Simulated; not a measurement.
We consider chalcopyrite CuGaS₂, described by rVV10 (PAW).

Settings: plane-wave cutoff 520 eV, 10×10×10 k mesh, Fermi–Dirac smearing 0.01 eV, no spin polarisation, scalar-relativistic PAW data made under PBE.

Response to compression and expansion (c/a stays at 1.981):

Shape and atoms are relaxed at each volume.

| V (Å³/atom) | P (GPa) | direct gap at Γ (eV) |
|---|---|---|
| 18.630 | 3.38 | 0.669 |
| 19.018 | 1.60 | 0.564 |
| 19.406 | 0.01 | 0.464 |
| 19.794 | -1.40 | 0.369 |
| 20.182 | -2.66 | 0.279 |

A straight line through the gaps at Γ against ln V gives a volume deformation potential dE_g(Γ)/d ln V of -4.9 eV: the gap at Γ widens under compression.

Measured, for comparison: band gap 2.5 eV (temperature not stated, no zero-point or thermal correction, direct or pseudo-direct at Γ; as tabulated in Ghosh et al. (2024), arXiv:2401.16805).

Spin–orbit coupling is not included.
